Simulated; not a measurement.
# The cluster S₄− (doublet): one molecule under many settings

Aim: run the cluster S₄− (doublet) under a spread of inputs, and see what each costs and gives.

Computed with an electronic-structure code, Gaussian basis. Level: the settings change from run to run.

## Step 1: The molecule

The structure was relaxed beforehand with PBE-D4 in a triple-zeta def2 set.

4 atoms, charge -1, spin multiplicity 2.

Atoms are counted from 1 here; the program's logs count them from 0.

Bond lengths: S1–S3 1.970 Å, S2–S4 1.970 Å, S3–S4 2.249 Å. Angles: S1–S3–S4 106.5°, S2–S4–S3 106.5°.

## Step 2: wPBEh/6-31G*

Options: restricted open-shell orbitals.

Contents of in.yaml:

```yaml
crystal:
  periodic: [false, false, false]
  atoms:
    - {symbol: S, position_ang: [-0.663794, 1.813142, 0.004115]}
    - {symbol: S, position_ang: [1.893022, -0.379710, -0.020310]}
    - {symbol: S, position_ang: [-1.467984, 0.015182, 0.016384]}
    - {symbol: S, position_ang: [0.238755, -1.448615, -0.000190]}
basis:
  gaussian: {orbitals: "6-31G*"}
total_charge: -1
magnetization: {spin_polarized: false, initial_magnetization: 1}
hamiltonian: {xc: {name: wPBEh}}
scf: {omitted_lower_state_checks: [starts]}
```

On the command line:

```console
> dft run in.yaml --threads 4 --pin off --events-out ev --progress --plain --max-ram 3916MiB
```

Output:

```text
Functional definition: wPBEh
  name "wPBEh"
  cite "Heyd, Scuseria & Ernzerhof, J. Chem. Phys. 118, 8207 (2003) doi:10.1063/1.1564060"
  cite "Krukau, Vydrov, Izmaylov & Scuseria, J. Chem. Phys. 125, 224106 (2006) doi:10.1063/1.2404663"
  cite "Heyd & Scuseria, J. Chem. Phys. 120, 7274 (2004) doi:10.1063/1.1668634"
  cite "Ernzerhof & Perdew, J. Chem. Phys. 109, 3313 (1998) doi:10.1063/1.476928"
  cite "Perdew, Burke & Ernzerhof, Phys. Rev. Lett. 77, 3865 (1996) doi:10.1103/PhysRevLett.77.3865"
  parent pbe
  parameter a = 0.25
  parameter omega = 0.11/bohr
  exchange = wpbe_x - a*pbe_x_sr(omega) + a*exact_x_sr(omega)
  correlation = pbe_c
these checks for a lower state are left out or cut short: starts
669 factors; integrals over basis functions are off by at most 9.4e-4 eV
54 factors; integrals over basis functions are off by at most 5.7e-7 eV
mean field evaluation 1: about -43325.8624 eV, gradient 2.5e1 eV
mean field evaluation 2: about -43326.0006 eV, gradient 2.5e1 eV
mean field evaluation 4: about -43328.1152 eV, gradient 6.0e0 eV
mean field evaluation 8: about -43328.2199 eV, gradient 5.0e-1 eV
mean field evaluation 16: about -43328.2211 eV, gradient 9.8e-5 eV
mean field -43328.22111758 eV, -1592.2827571481 hartree, gradient 2.5e-5 eV, S^2 0.750000; 0 other end points of the search recorded, 0 dependent functions left out
reference -43328.22114787 eV, -1592.2827582610 hartree; 33, 32 occupied and 43, 44 virtual orbitals, 669 factors
Total energy: -43328.22114787 eV, -1592.2827582610 hartree
Checks for a lower state left out: starts
```

Wall time 1.4 s (4 threads of Arm Neoverse V2, shared host).

## Step 3: wB97M-V/aug-cc-pVTZ

This run has multiplicity 4, restricted open-shell orbitals, atoms shaken by 0.08 Å, the search for lower states set to light.

Contents of in.yaml:

```yaml
crystal:
  periodic: [false, false, false]
  atoms:
    - {symbol: S, position_ang: [-0.715560, 1.833859, -0.028106]}
    - {symbol: S, position_ang: [2.029389, -0.348618, -0.026521]}
    - {symbol: S, position_ang: [-1.409005, 0.068226, 0.048384]}
    - {symbol: S, position_ang: [0.244212, -1.542475, -0.055783]}
basis:
  gaussian: {orbitals: aug-cc-pVTZ}
total_charge: -1
magnetization: {spin_polarized: false, initial_magnetization: 3}
hamiltonian: {xc: {name: wB97M-V}}
scf: {lower_state_search: light}
output: {forces: true}
```

The command is unchanged.

Output, cut to the lines that bear on the results:

```text
Functional definition: wB97M-V
  name "wB97M-V"
  cite "Mardirossian & Head-Gordon, J. Chem. Phys. 144, 214110 (2016) doi:10.1063/1.4952647"
  cite "Becke, J. Chem. Phys. 107, 8554 (1997) doi:10.1063/1.475007"
  cite "Vydrov & Van Voorhis, J. Chem. Phys. 133, 244103 (2010) doi:10.1063/1.3521275"
  # Of w^i u^j: cxij and so on, Table III.
[...]
  gx(w, u) = 1 - cx + cx01*u + cx10*w
  gss(w, u) = css00 + css04*u^4 + css10*w + css20*w^2 + css43*w^4*u^3
  gos(w, u) = cos00 + cos10*w + (cos20 + cos21*u)*w^2 + (cos60 + cos61*u)*w^6
[...]
      + integral(e_c_pw_mod_opposite_spin*gos(b97_w_opposite, b97_u_opposite)) + vv10(b, c)
1348 factors; their error is unknown
280 factors; integrals over basis functions are off by at most 8.0e-5 eV
[...]
mean field -43341.03264507 eV, -1592.7535720991 hartree, gradient 1.8e-5 eV, S^2 3.750000; 7 other end points of the search recorded, 0 dependent functions left out
[...]
reference -43341.03269593 eV, -1592.7535739684 hartree; 34, 31 occupied and 166, 169 virtual orbitals, 1348 factors
Total energy: -43341.03269593 eV, -1592.7535739684 hartree
Atom 0 at    -0.715560     1.833859    -0.028106 Å, force     0.355385     1.968996    -0.096234 eV/Å
Atom 1 at     2.029389    -0.348618    -0.026521 Å, force    -2.237563    -1.748218    -0.013274 eV/Å
Atom 2 at    -1.409005     0.068226     0.048384 Å, force    -2.944210     0.727678     0.260703 eV/Å
Atom 3 at     0.244212    -1.542475    -0.055783 Å, force     4.826389    -0.948456    -0.151194 eV/Å
Dipole moment:    -0.110183    -0.023732     0.003601 e Å
```

Wall time 68 s (4 threads of Arm Neoverse V2, shared host); peak memory 1.4 GiB.

Largest force 4.921 eV/Å.

## Step 4: B97/x2c-TZVPPall

Set apart from the defaults: restricted open-shell orbitals, a point charge of 0.50 e beside it.

Contents of in.yaml:

```yaml
crystal:
  periodic: [false, false, false]
  atoms:
    - {symbol: S, position_ang: [-0.663794, 1.813142, 0.004115]}
    - {symbol: S, position_ang: [1.893022, -0.379710, -0.020310]}
    - {symbol: S, position_ang: [-1.467984, 0.015182, 0.016384]}
    - {symbol: S, position_ang: [0.238755, -1.448615, -0.000190]}
basis:
  gaussian: {orbitals: x2c-TZVPPall, point_charges: [{charge: 0.50, position_ang: [4.785, 0.307, 0.744]}]}
total_charge: -1
magnetization: {spin_polarized: false, initial_magnetization: 1}
hamiltonian: {xc: {name: B97}}
output: {forces: true}
```

The command is unchanged.

Output, cut to the lines that bear on the results:

```text
Functional definition: B97
  name "B97"
  cite "Becke, J. Chem. Phys. 107, 8554 (1997) doi:10.1063/1.475007"
[...]
      + integral(e_c_pw_opposite_spin*poly(b97_u_opposite, cos0, cos1, cos2))
1216 factors; their error is unknown
[...]
mean field -43459.64866639 eV, -1597.1126304818 hartree, gradient 1.8e-5 eV, S^2 0.750000; 4 other end points of the search recorded, 0 dependent functions left out
[...]
reference -43459.64868515 eV, -1597.1126311715 hartree; 33, 32 occupied and 135, 136 virtual orbitals, 1216 factors
Total energy: -43459.64868515 eV, -1597.1126311715 hartree
Relativity: scalar
Atom 0 at    -0.663794     1.813142     0.004115 Å, force    -0.118245    -0.090298     0.011504 eV/Å
Atom 1 at     1.893022    -0.379710    -0.020310 Å, force     0.602500     0.294182     0.011144 eV/Å
Atom 2 at    -1.467984     0.015182     0.016384 Å, force     0.441792    -0.034367    -0.002643 eV/Å
Atom 3 at     0.238755    -1.448615    -0.000190 Å, force    -0.463396    -0.052052     0.059659 eV/Å
Dipole moment:    -0.717969    -0.216403    -0.029296 e Å
```

It took 12 s on 4 threads of Arm Neoverse V2, shared host; peak memory 0.73 GiB.

Largest force 0.671 eV/Å.

## Step 5: RPBE/STO-3G

Set apart from the defaults: restricted open-shell orbitals, D3(BJ) dispersion.

Changes to in.yaml since step 4:

```diff
@@ -8,6 +8,5 @@
 basis:
-  gaussian: {orbitals: x2c-TZVPPall, point_charges: [{charge: 0.50, position_ang: [4.785, 0.307, 0.744]}]}
+  gaussian: {orbitals: STO-3G}
 total_charge: -1
 magnetization: {spin_polarized: false, initial_magnetization: 1}
-hamiltonian: {xc: {name: B97}}
-output: {forces: true}
+hamiltonian: {xc: {name: RPBE}, dispersion: d3bj}
```

The command is unchanged.

Output:

```text
Functional definition: RPBE
  name "RPBE"
  cite "Hammer, Hansen & Nørskov, Phys. Rev. B 59, 7413 (1999) doi:10.1103/PhysRevB.59.7413"
  cite "Perdew, Burke & Ernzerhof, Phys. Rev. Lett. 77, 3865 (1996) doi:10.1103/PhysRevLett.77.3865"
  parameter kappa = 0.804
  parameter beta = 0.06672455060314922
  exchange = rpbe_x(kappa = kappa, mu = beta*pi^2/3)
  correlation = pbe_c(beta = beta)
387 factors; integrals over basis functions are off by at most 9.5e-6 eV
mean field evaluation 1: about -42849.8510 eV, gradient 2.7e1 eV
mean field evaluation 2: about -42849.8348 eV, gradient 2.7e1 eV
mean field evaluation 4: about -42853.6765 eV, gradient 9.1e0 eV
mean field evaluation 8: about -42854.0957 eV, gradient 2.5e-1 eV
mean field evaluation 16: about -42854.0946 eV, gradient 4.7e-5 eV
mean field evaluation 32: about -42844.1514 eV, gradient 9.2e0 eV
mean field -42854.09462979 eV, -1574.8589300963 hartree, gradient 4.7e-5 eV, S^2 0.750000; 4 other end points of the search recorded, 0 dependent functions left out
reference -42854.09464290 eV, -1574.8589305778 hartree; 33, 32 occupied and 3, 4 virtual orbitals, 387 factors
Total energy: -42855.38780948 eV, -1574.9064535733 hartree
```

Run time: 1 s. Hardware: 4 threads of Arm Neoverse V2, shared host.

## Step 6: The runs in one table

```
              level  charge  multiplicity               geometry  functions  energy (eV)   time
       wPBEh/6-31G*      -1             2                relaxed         76   -43328.221  1.4 s
wB97M-V/aug-cc-pVTZ      -1             4                 shaken        200   -43341.033   68 s
   B97/x2c-TZVPPall      -1             2  relaxed, point charge        168   -43459.649   12 s
        RPBE/STO-3G      -1             2                relaxed         36   -42855.388    1 s
```

## Step 7: What came out

| quantity | value |
| --- | --- |
| runs | 4 |
| quickest | RPBE/STO-3G, 1 s |
| slowest | wB97M-V/aug-cc-pVTZ, 68 s |
| spread of total energies, same state and geometry | 472.8 eV |

wB97M-V/aug-cc-pVTZ took 68 times as long as RPBE/STO-3G. The jobs differ in tasks and options as well as level. Total energies at one charge and spin differ by 473 eV between levels, so only differences within one level mean anything.
